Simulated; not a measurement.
According to DFT-PBEsol with PAW potentials, Cr in the bcc (W type) structure (Im-3m) relaxes to a = 2.814 Å.

Electronic character: metallic (no gap). The magnetic state found is non-magnetic (starting moments vanished).

An equation-of-state fit gives a bulk modulus of 2820 kbar. The relaxed-ion elastic constants in GPa are C11 = 534, C12 = 156, C44 = 105. The elastic constants imply a Debye temperature near 617 K.

Measured, for comparison: a (Å) 2.877 [static lattice; 0 K; as given in H. Levämäki, M. P. J. Punkkinen, K. Kokko et al., Physical Review B (2014), arXiv:1402.3671] against 2.814; B₀ (GPa) 194 [static lattice; 0 K; sources disagree; as given in H. Levämäki, M. P. J. Punkkinen, K. Kokko et al., Physical Review B (2014), arXiv:1402.3671] against 282; C11 (GPa) 394 [0 K or low temperature; 4 K; as given in Baptiste Bienvenu, Chu Chun Fu, Emmanuel Clouet, Acta Materialia (2020), arXiv:2105.09651] against 534. The calculation is for a static lattice.

The PBEsol relaxation kept the symmetry of its start. The workflow began spin-polarised and lost its moments. Textbook magnetic order: a spin-density-wave antiferromagnet. As this level gives no gap, shear constants depend on the k-mesh and smearing (Fermi–Dirac, 0.1 eV here).

Potentials: the earlier of the program's two PAW sets. The files were generated under PBE; for other functionals the program regenerates the frozen cores, and for LDA and PBEsol the local potential too.
